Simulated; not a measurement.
P (black phosphorus, Cmce) is relaxed with r²SCAN in a plane-wave PAW code. What lattice parameters of the conventional cell result?

a = 3.300 Å, b = 11.017 Å, c = 4.557 Å.

Give the free coordinates with the occupied sites.

In one choice of origin and axes:

| atom | site | symmetry | x | y | z |
|---|---|---|---|---|---|
| P | 8f | m.. | 0.0000 | 0.4046 | 0.4115 |

Is it a metal or does it have a gap at this level?

A gap of 0.25 eV, direct.

Measured, for comparison: gap (eV) 0.35 [temperature not stated; as given in arXiv:1807.05623] against 0.25. The calculation is for a static lattice.

The cell was relaxed with r²SCAN under the symmetry of its start. A crystal of weakly bound layers computed without a dispersion correction: the cell and the soft elastic constants depend strongly on that.

Potentials: the later of the program's two PAW sets.
